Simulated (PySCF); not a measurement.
# C₂H₆Al+: a look at the electrons, part 3 of 4

For C₂H₆Al+, the scripts below analyse its density (charges, bond critical points, surface potential), localise its valence orbitals, see where an electron leaves and enters, compute its lowest excited states and measure its response to a uniform field.

PySCF 2.14.0; Gaussian basis, gas phase.

## Step 8: Excited states (PBE/def2-tzvp)

Contents of input.py:

```python
import numpy as np
from pyscf import gto, scf, dft, tdscf
from pyscf.scf import atom_ks, atom_hf
from scipy.linalg import block_diag

def solve(mol, dm0=None, hcore=None):
    mf = (dft.UKS if mol.spin else dft.RKS)(mol, xc='pbe')
    mf.grids.level = 3
    mf = mf.density_fit(auxbasis='def2-universal-jkfit')
    mf.conv_tol, mf.max_cycle = 1e-8, 80
    if hcore is not None:
        mf.get_hcore = lambda *args: hcore
    mf.kernel(dm0)
    if not mf.converged:
        mf = mf.newton().run(mf.mo_coeff, mf.mo_occ, max_cycle=30)
    assert mf.converged, 'SCF not converged'
    return mf

mol = gto.M(atom='''
C     -1.96107     0.00051     0.00006
Al    -0.00002    -0.00060     0.00002
C      1.96109     0.00049     0.00008
H     -2.36125     0.47786    -0.90943
H     -2.36123    -1.02597     0.04087
H     -2.36124     0.54893     0.86807
H      2.36127    -0.97813     0.31209
H      2.36126     0.75997     0.69101
H      2.36125     0.21908    -1.00369
''', basis='def2-tzvp', charge=1, spin=0, verbose=4)
mf = solve(mol)
td = mf.TDA()
td.nstates, td.singlet, td.conv_tol = 6, True, 1e-5
td.kernel()
td.analyze()
x, y = np.array([p[0] for p in td.xy]), np.array([p[1] + 0 * p[0] for p in td.xy])
f, mu = td.oscillator_strength(), td.transition_dipole()
nto = [td.get_nto(state=i + 1, verbose=4) for i in range(len(td.e))]
# spherically averaged free atoms, for the promolecule
atm = atom_ks.get_atm_nrks(mol, xc='pbe')
pro = block_diag(*[(atm[a[0]][2] * atm[a[0]][3]) @ atm[a[0]][2].T for a in mol._atom])
np.savez('result.npz', e=td.e, f=f, ok=td.converged, w=[n[0] for n in nto], nto=[n[1] for n in nto], x=x, y=y, c=mf.mo_coeff, occ=mf.mo_occ, eps=mf.mo_energy, pro=pro, mu=mu)
```

Started as:

```bash
OMP_NUM_THREADS=1 python input.py
```

The program printed:

```text
[ENV] PYSCF_TMPDIR <dir>
[ENV] PYSCF_MAX_MEMORY 1650
[INPUT] verbose = 4
[INPUT] num. atoms = 9
[INPUT] num. electrons = 30
[INPUT] charge = 1
[INPUT] spin (= nelec alpha-beta = 2S) = 0
[INPUT] symmetry False subgroup None
[INPUT] Mole.unit = angstrom
[INPUT] Symbol           X                Y                Z      unit          X                Y                Z       unit  Magmom
[INPUT]  1 C     -1.961070000000   0.000510000000   0.000060000000 AA   -3.705885211101   0.000963760324   0.000113383567 Bohr   0.0
[INPUT]  2 Al    -0.000020000000  -0.000600000000   0.000020000000 AA   -0.000037794522  -0.001133835675   0.000037794522 Bohr   0.0
[INPUT]  3 C      1.961090000000   0.000490000000   0.000080000000 AA    3.705923005623   0.000925965801   0.000151178090 Bohr   0.0
[INPUT]  4 H     -2.361250000000   0.477860000000  -0.909430000000 AA   -4.462115811629   0.903024525885  -1.718573629463 Bohr   0.0
[INPUT]  5 H     -2.361230000000  -1.025970000000   0.040870000000 AA   -4.462078017107  -1.938802312020   0.077233106711 Bohr   0.0
[INPUT]  6 H     -2.361240000000   0.548930000000   0.868070000000 AA   -4.462096914368   1.037327361557   1.640414556951 Bohr   0.0
[INPUT]  7 H      2.361270000000  -0.978130000000   0.312090000000 AA    4.462153606152  -1.848397814221   0.589764626216 Bohr   0.0
[INPUT]  8 H      2.361260000000   0.759970000000   0.691010000000 AA    4.462134708890   1.436135162886   1.305819649336 Bohr   0.0
[INPUT]  9 H      2.361250000000   0.219080000000  -1.003690000000 AA    4.462115811629   0.414001199370  -1.896699213965 Bohr   0.0

nuclear repulsion = 87.302945543549
number of shells = 59
number of NR pGTOs = 203
number of NR cGTOs = 135
basis = def2-tzvp
ecp = {}

******** <class 'pyscf.df.df_jk.DFRKS'> ********
method = DFRKS
initial guess = minao
damping factor = 0
level_shift factor = 0
DIIS = <class 'pyscf.scf.diis.CDIIS'>
diis_start_cycle = 1
diis_space = 8
diis_damp = 0
SCF conv_tol = 1e-08
SCF conv_tol_grad = None
SCF max_cycles = 80
direct_scf = False
XC library pyscf.dft.libxc version 7.0.0
    S. Lehtola, C. Steigemann, M. J.T. Oliveira, and M. A.L. Marques.,  SoftwareX 7, 1–5 (2018)
XC functionals = pbe
    J. P. Perdew, K. Burke, and M. Ernzerhof.,  Phys. Rev. Lett. 77, 3865 (1996)
    J. P. Perdew, K. Burke, and M. Ernzerhof.,  Phys. Rev. Lett. 78, 1396 (1997)
    J. P. Perdew, K. Burke, and M. Ernzerhof.,  Phys. Rev. Lett. 77, 3865 (1996)
    J. P. Perdew, K. Burke, and M. Ernzerhof.,  Phys. Rev. Lett. 78, 1396 (1997)
radial grids:
    Treutler-Ahlrichs [JCP 102, 346 (1995); DOI:10.1063/1.469408] (M4) radial grids

becke partition: Becke, JCP 88, 2547 (1988); DOI:10.1063/1.454033
pruning grids: <function nwchem_prune at 0x7edd8633b600>
grids dens level: 3
symmetrized grids: False
atomic radii adjust function: <function treutler_atomic_radii_adjust at 0x7edd8633bba0>
small_rho_cutoff = 0
Set gradient conv threshold to 0.0001
Initial guess from minao.
tot grids = 106264
init E= -321.819252920628
  HOMO = -0.346557559373426  LUMO = -0.111145371863966  gap/eV = 6.40589
cycle= 1 E= -321.648751629375  delta_E= 0.171  |g|= 0.654  |ddm|= 2.21
  HOMO = -0.40455326926736  LUMO = -0.286874377200424  gap/eV = 3.20221
cycle= 2 E= -321.430402421785  delta_E= 0.218  |g|= 1.07  |ddm|= 1.68
  HOMO = -0.47546587518428  LUMO = -0.271311873949631  gap/eV = 5.55531
cycle= 3 E= -321.769607837728  delta_E= -0.339  |g|= 0.0283  |ddm|= 1.04
  HOMO = -0.472337938416189  LUMO = -0.271829655462207  gap/eV = 5.45611
cycle= 4 E= -321.769825415108  delta_E= -0.000218  |g|= 0.0128  |ddm|= 0.0357
  HOMO = -0.471413307412767  LUMO = -0.27059009011847  gap/eV = 5.46468
cycle= 5 E= -321.769873562141  delta_E= -4.81e-05  |g|= 0.00284  |ddm|= 0.0143
  HOMO = -0.47204472741884  LUMO = -0.271170897268777  gap/eV = 5.46606
cycle= 6 E= -321.769876031688  delta_E= -2.47e-06  |g|= 0.000894  |ddm|= 0.00379
  HOMO = -0.471991268373017  LUMO = -0.271125972084274  gap/eV = 5.46582
cycle= 7 E= -321.769876150724  delta_E= -1.19e-07  |g|= 5.51e-05  |ddm|= 0.000785
  HOMO = -0.471980606379667  LUMO = -0.271113367168514  gap/eV = 5.46588
cycle= 8 E= -321.769876150957  delta_E= -2.34e-10  |g|= 5.29e-05  |ddm|= 0.000146
  HOMO = -0.471980705147647  LUMO = -0.271113678007807  gap/eV = 5.46587
Extra cycle  E= -321.769876147722  delta_E= 3.24e-09  |g|= 0.000117  |ddm|= 0.000131
converged SCF energy = -321.769876147722

******** <class 'pyscf.tdscf.rks.TDA'> for <class 'pyscf.df.df_jk.DFRKS'> ********
nstates = 6 singlet
deg_eia_thresh = 1.000e-03
wfnsym = None
conv_tol = 1e-05
eigh lindep = 1e-12
eigh level_shift = 0
eigh max_cycle = 100

Excitation energies (eV)
[5.57029846 5.57115285 6.88126599 7.52470684 7.60405825 7.60725684]

** Singlet excitation energies and oscillator strengths **
Excited State   1:      5.57030 eV    222.58 nm  f=0.0000
      15 -> 16        0.66834
      15 -> 17       -0.22207
Excited State   2:      5.57115 eV    222.55 nm  f=0.0000
      15 -> 16        0.21796
      15 -> 17        0.66672
Excited State   3:      6.88127 eV    180.18 nm  f=0.3792
      13 -> 16        0.22236
      14 -> 17       -0.22327
      15 -> 18       -0.61025
      15 -> 20        0.10194
Excited State   4:      7.52471 eV    164.77 nm  f=0.0000
      13 -> 17       -0.48815
      14 -> 16       -0.50972
Excited State   5:      7.60406 eV    163.05 nm  f=0.0000
      13 -> 16        0.14943
      13 -> 17       -0.46273
      14 -> 16        0.44905
      14 -> 17        0.17030
      14 -> 18       -0.15249
Excited State   6:      7.60726 eV    162.98 nm  f=0.0000
      13 -> 16       -0.44025
      13 -> 17       -0.15054
      13 -> 18       -0.20560
      14 -> 16        0.15693
      14 -> 17       -0.44758
      14 -> 18       -0.10314

** Transition electric dipole moments (AU) **
state          X           Y           Z        Dip. S.      Osc.
  1         0.0019      0.0001     -0.0001      0.0000      0.0000
  2         0.0041     -0.0001     -0.0001      0.0000      0.0000
  3         1.4998      0.0000     -0.0000      2.2495      0.3792
  4         0.0000     -0.0001     -0.0001      0.0000      0.0000
  5         0.0037     -0.0009     -0.0020      0.0000      0.0000
  6        -0.0043     -0.0024      0.0008      0.0000      0.0000

** Transition velocity dipole moments (imaginary part, AU) **
state          X           Y           Z        Dip. S.      Osc.
  1         0.0003      0.0000     -0.0000      0.0000      0.0000
  2         0.0006     -0.0000     -0.0000      0.0000      0.0000
  3         0.3024      0.0000     -0.0000      0.0914      0.2410
  4         0.0000      0.0001      0.0001      0.0000      0.0000
  5         0.0008     -0.0029     -0.0090      0.0001      0.0002
  6        -0.0009     -0.0094      0.0029      0.0001      0.0002

** Transition magnetic dipole moments (imaginary part, AU) **
state          X           Y           Z
  1         0.0000      0.9600     -0.4190
  2         0.0000     -0.4191     -0.9602
  3         0.0005     -0.0006      0.0037
  4         0.0004      0.0017      0.0011
  5         0.0033     -0.0255     -0.0834
  6        -0.0067     -0.0769      0.0225
State 1: 5.5703 eV  NTO largest component 0.9958457833163585
    occ-NTO: 0.999560 (MO #15)
    vir-NTO: 0.947541 (MO #16) + -0.314876 (MO #17)
State 2: 5.57115 eV  NTO largest component 0.9958124018340848
    occ-NTO: 0.999569 (MO #15)
    vir-NTO: 0.309044 (MO #16) + 0.945317 (MO #17)
State 3: 6.88127 eV  NTO largest component 0.7816027227995257
    occ-NTO: 0.997391 (MO #15)
    vir-NTO: 0.978808 (MO #18)
State 4: 7.52471 eV  NTO largest component 0.5218684188409843
    occ-NTO: 0.994139 (MO #14)
    vir-NTO: 0.993513 (MO #16)
State 5: 7.60406 eV  NTO largest component 0.5426715387537213
    occ-NTO: -0.596073 (MO #13) + 0.801268 (MO #14)
    vir-NTO: 0.521736 (MO #16) + 0.793575 (MO #17) + -0.311314 (MO #18)
State 6: 7.60726 eV  NTO largest component 0.5428970321617669
    occ-NTO: 0.870126 (MO #13) + 0.487966 (MO #14)
    vir-NTO: 0.592919 (MO #16) + 0.674063 (MO #17) + 0.439269 (MO #18)
Spherically averaged atomic KS for {'H', 'Al', 'C'}

******** <class 'pyscf.scf.atom_ks.AtomSphAverageRKS'> ********
method = AtomSphAverageRKS
initial guess = vsap
damping factor = 0
level_shift factor = 0
diis_start_cycle = 1
diis_space = 12
SCF conv_tol = 1e-09
SCF conv_tol_grad = None
SCF max_cycles = 50
direct_scf = True
direct_scf_tol = 1e-13
XC library pyscf.dft.libxc version 7.0.0
    S. Lehtola, C. Steigemann, M. J.T. Oliveira, and M. A.L. Marques.,  SoftwareX 7, 1–5 (2018)
XC functionals = pbe
    J. P. Perdew, K. Burke, and M. Ernzerhof.,  Phys. Rev. Lett. 77, 3865 (1996)
    J. P. Perdew, K. Burke, and M. Ernzerhof.,  Phys. Rev. Lett. 78, 1396 (1997)
    J. P. Perdew, K. Burke, and M. Ernzerhof.,  Phys. Rev. Lett. 77, 3865 (1996)
    J. P. Perdew, K. Burke, and M. Ernzerhof.,  Phys. Rev. Lett. 78, 1396 (1997)
radial grids:
    Treutler-Ahlrichs [JCP 102, 346 (1995); DOI:10.1063/1.469408] (M4) radial grids

becke partition: Becke, JCP 88, 2547 (1988); DOI:10.1063/1.454033
pruning grids: <function nwchem_prune at 0x7edd8633b600>
grids dens level: 3
symmetrized grids: False
atomic radii adjust function: <function treutler_atomic_radii_adjust at 0x7edd8633bba0>
User specified grid scheme (100, 434)
small_rho_cutoff = 0
Set gradient conv threshold to 3.16228e-05
tot grids = 24752
init E= 49.610696730122
cycle= 1 E= 49.5845252265574  delta_E= -0.0262  |g|=    0  |ddm|= 0.673
cycle= 2 E= 49.5762142931345  delta_E= -0.00831  |g|=    0  |ddm|= 0.448
cycle= 3 E= 49.5580105056625  delta_E= -0.0182  |g|=    0  |ddm|= 0.228
cycle= 4 E= 49.5579223734459  delta_E= -8.81e-05  |g|=    0  |ddm|= 0.0427
cycle= 5 E= 49.5577669077009  delta_E= -0.000155  |g|=    0  |ddm|= 0.0212
cycle= 6 E= 49.5577660027997  delta_E= -9.05e-07  |g|=    0  |ddm|= 0.00426
cycle= 7 E= 49.5577644372211  delta_E= -1.57e-06  |g|=    0  |ddm|= 0.00213
cycle= 8 E= 49.5577644279942  delta_E= -9.23e-09  |g|=    0  |ddm|= 0.00043
cycle= 9 E= 49.5577644120656  delta_E= -1.59e-08  |g|=    0  |ddm|= 0.000215
cycle= 10 E= 49.5577644119715  delta_E= -9.41e-11  |g|=    0  |ddm|= 4.34e-05
Extra cycle  E= 49.5577644119116  delta_E= -5.99e-11  |g|=    0  |ddm|= 3.46e-05
Atomic HF for atom  C  converged. SCF energy = 49.5577644119116

******** <class 'pyscf.scf.atom_ks.AtomSphAverageRKS'> ********
method = AtomSphAverageRKS
initial guess = vsap
damping factor = 0
level_shift factor = 0
diis_start_cycle = 1
diis_space = 12
SCF conv_tol = 1e-09
SCF conv_tol_grad = None
SCF max_cycles = 50
direct_scf = True
direct_scf_tol = 1e-13
XC library pyscf.dft.libxc version 7.0.0
    S. Lehtola, C. Steigemann, M. J.T. Oliveira, and M. A.L. Marques.,  SoftwareX 7, 1–5 (2018)
XC functionals = pbe
    J. P. Perdew, K. Burke, and M. Ernzerhof.,  Phys. Rev. Lett. 77, 3865 (1996)
    J. P. Perdew, K. Burke, and M. Ernzerhof.,  Phys. Rev. Lett. 78, 1396 (1997)
    J. P. Perdew, K. Burke, and M. Ernzerhof.,  Phys. Rev. Lett. 77, 3865 (1996)
    J. P. Perdew, K. Burke, and M. Ernzerhof.,  Phys. Rev. Lett. 78, 1396 (1997)
radial grids:
    Treutler-Ahlrichs [JCP 102, 346 (1995); DOI:10.1063/1.469408] (M4) radial grids

becke partition: Becke, JCP 88, 2547 (1988); DOI:10.1063/1.454033
pruning grids: <function nwchem_prune at 0x7edd8633b600>
grids dens level: 3
symmetrized grids: False
atomic radii adjust function: <function treutler_atomic_radii_adjust at 0x7edd8633bba0>
User specified grid scheme (100, 434)
small_rho_cutoff = 0
Set gradient conv threshold to 3.16228e-05
tot grids = 24008
init E= -154.910746324427
cycle= 1 E= -154.912704992079  delta_E= -0.00196  |g|=    0  |ddm|= 0.0851
cycle= 2 E= -154.913117376228  delta_E= -0.000412  |g|=    0  |ddm|= 0.055
cycle= 3 E= -154.913396820164  delta_E= -0.000279  |g|=    0  |ddm|= 0.0368
cycle= 4 E= -154.913410115732  delta_E= -1.33e-05  |g|=    0  |ddm|= 0.0167
cycle= 5 E= -154.913420043213  delta_E= -9.93e-06  |g|=    0  |ddm|= 0.00844
cycle= 6 E= -154.913420414624  delta_E= -3.71e-07  |g|=    0  |ddm|= 0.00284
cycle= 7 E= -154.913420691739  delta_E= -2.77e-07  |g|=    0  |ddm|= 0.00142
cycle= 8 E= -154.913420702112  delta_E= -1.04e-08  |g|=    0  |ddm|= 0.000475
cycle= 9 E= -154.913420709849  delta_E= -7.74e-09  |g|=    0  |ddm|= 0.000237
cycle= 10 E= -154.913420710139  delta_E= -2.9e-10  |g|=    0  |ddm|= 7.93e-05
Extra cycle  E= -154.913420710267  delta_E= -1.28e-10  |g|=    0  |ddm|= 5.28e-05
Atomic HF for atom  Al  converged. SCF energy = -154.913420710267

******** <class 'pyscf.scf.atom_ks.AtomSphAverageRKS'> ********
method = AtomSphAverageRKS
initial guess = vsap
damping factor = 0
level_shift factor = 0
diis_start_cycle = 1
diis_space = 12
SCF conv_tol = 1e-09
SCF conv_tol_grad = None
SCF max_cycles = 50
direct_scf = True
direct_scf_tol = 1e-13
XC library pyscf.dft.libxc version 7.0.0
    S. Lehtola, C. Steigemann, M. J.T. Oliveira, and M. A.L. Marques.,  SoftwareX 7, 1–5 (2018)
XC functionals = pbe
    J. P. Perdew, K. Burke, and M. Ernzerhof.,  Phys. Rev. Lett. 77, 3865 (1996)
    J. P. Perdew, K. Burke, and M. Ernzerhof.,  Phys. Rev. Lett. 78, 1396 (1997)
    J. P. Perdew, K. Burke, and M. Ernzerhof.,  Phys. Rev. Lett. 77, 3865 (1996)
    J. P. Perdew, K. Burke, and M. Ernzerhof.,  Phys. Rev. Lett. 78, 1396 (1997)
radial grids:
    Treutler-Ahlrichs [JCP 102, 346 (1995); DOI:10.1063/1.469408] (M4) radial grids

becke partition: Becke, JCP 88, 2547 (1988); DOI:10.1063/1.454033
pruning grids: <function nwchem_prune at 0x7edd8633b600>
grids dens level: 3
symmetrized grids: False
atomic radii adjust function: <function treutler_atomic_radii_adjust at 0x7edd8633bba0>
User specified grid scheme (100, 434)
small_rho_cutoff = 0
Set gradient conv threshold to 3.16228e-05
tot grids = 26240
init E= 86.8589791436743
cycle= 1 E= 86.8449779876093  delta_E= -0.014  |g|=    0  |ddm|= 0.335
cycle= 2 E= 86.8446016061279  delta_E= -0.000376  |g|=    0  |ddm|= 0.0516
cycle= 3 E= 86.8445876576964  delta_E= -1.39e-05  |g|=    0  |ddm|= 0.0102
cycle= 4 E= 86.8445871599529  delta_E= -4.98e-07  |g|=    0  |ddm|= 0.00191
cycle= 5 E= 86.8445871420546  delta_E= -1.79e-08  |g|=    0  |ddm|= 0.000363
cycle= 6 E= 86.8445871414119  delta_E= -6.43e-10  |g|=    0  |ddm|= 6.87e-05
Extra cycle  E= 86.8445871413889  delta_E= -2.31e-11  |g|=    0  |ddm|= 1.3e-05
Atomic HF for atom  H  converged. SCF energy = 86.8445871413889
```

Wall time 53 s (1 thread of Intel Xeon 6975P-C (Granite Rapids), shared host); peak memory 0.63 GiB.

## Step 9: Post-processing

TDA singlet states:

```
state  energy (eV)      f  leading pair's weight
   S1         5.57  0.000                   1.00
   S2         5.57  0.000                   1.00
   S3         6.88  0.379                   0.78
   S4         7.53  0.000                   0.52
   S5         7.60  0.000                   0.54
   S6         7.61  0.000                   0.54
```

Natural transition orbitals.

6.88 eV (180 nm), f = 0.379 (bright); the leading pair carries 78 %; hole on C1 and C3 (28 % each) and Al2 (18 %), electron on Al2 (54 %) and C1 and C3 (14 % each); their centroids lie 0.0 Å apart. In canonical orbitals it is mainly HOMO → LUMO+2 (74 %). The HOMO–LUMO gap is 5.47 eV.

Unrelaxed difference density.

0.60 e is displaced in all, of which about 0.4 e passes between atoms: C1 and C3 (0.14 e each) lose electrons and Al2 (0.37 e) gain them. The state: 6.88 eV (180 nm), f = 0.379 (bright); the leading pair carries 78 %; hole on C1 and C3 (28 % each) and Al2 (18 %), electron on Al2 (54 %) and C1 and C3 (14 % each); their centroids lie 0.0 Å apart.

(Continued in part 4 of 4.)
